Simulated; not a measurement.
# Lattice parameter a of some cubic simple (sp) metals

Method: Hartree–Fock (plane waves, PAW). References are measured values corrected to a static lattice.

Values in Å.

```tsv
solid	reference	Hartree–Fock	error (%)
bcc Rb	5.576¶	6.280	+12.6
bcc Ba	4.995¶	5.741	+14.9
bcc Li	3.449¶	3.687	+6.90
fcc Sr	6.045¶	6.504	+7.59
fcc Pb	4.902¶	5.196	+6.00
bcc Na	4.214	4.510	+7.02
bcc K	5.212¶	?	?
```

Q: Estimate the withheld Hartree–Fock value.

A: The errors of the other rows run from +6.00 % to +14.9 %, with a median of +7.31 %; carried to the reference 5.212 it gives 5.593 Å. The run gives 5.791 Å (+11.1 %), +3.54 % from the estimate; the row was drawn at random, and such an estimate is rough. Over these 7 solids the mean error is +9.45 %, the mean absolute error 9.45 % (median 7.59 %), and the worst case bcc Ba at +14.9 %; the value is too high in 7 of 7 cases.

All these references are brought to a static lattice.

Spin–orbit coupling is left out, also for the solids with elements from indium on (bcc Ba, fcc Pb); its size isn't shown.

¶ marks references of a special kind: bcc Rb, 5.576 Å (measured, low-temperature or extrapolated to 0 K; zero-point anharmonic expansion removed; as tabulated in Csonka et al. (2009), arXiv:0903.4037); bcc Ba, 4.995 Å (measured, low-temperature or extrapolated to 0 K; zero-point anharmonic expansion removed, our sources range from 4.995 to 5.004; as tabulated in Csonka et al. (2009), arXiv:0903.4037); bcc Li, 3.449 Å (measured, low-temperature or extrapolated to 0 K; zero-point anharmonic expansion removed, our sources range from 3.443 to 3.453; as tabulated in Csonka et al. (2009), arXiv:0903.4037); fcc Sr, 6.045 Å (measured, low-temperature or extrapolated to 0 K; zero-point anharmonic expansion removed; as tabulated in Csonka et al. (2009), arXiv:0903.4037); fcc Pb, 4.902 Å (measured, low-temperature or extrapolated to 0 K; zero-point anharmonic expansion removed, our sources range from 4.902 to 4.912; as tabulated in Csonka et al. (2009), arXiv:0903.4037); bcc K, 5.212 Å (measured, low-temperature or extrapolated to 0 K; zero-point anharmonic expansion removed; as tabulated in Csonka et al. (2009), arXiv:0903.4037).

Exact exchange on metals is sensitive to the k mesh.

Differences are worked out from the printed values.

Caveats: Hartree–Fock leaves out electron correlation, which adds to the binding of these metals. Each was run in the bcc or fcc structure named. The program's density-functional and Hartree–Fock values are scalar-relativistic unless marked +SOC, with PAW data made under PBE.

Not in this set, of the simple (sp) metals with a reference value in our tables and a result at some level: 7 for a reference at room or unstated temperature; 3 for no value at Hartree–Fock (not run, a failed fit, an unstable or unbound cell, or a value held back for tests). These can be a level's best or worst cases. Solids without a released value at any level aren't counted. Layered and molecular crystals are counted apart. The metals Ce to Yb are counted apart.

References as tabulated in Csonka et al. (2009), arXiv:0903.4037; Mejia-Rodriguez and Trickey (2018), arXiv:1807.09216.
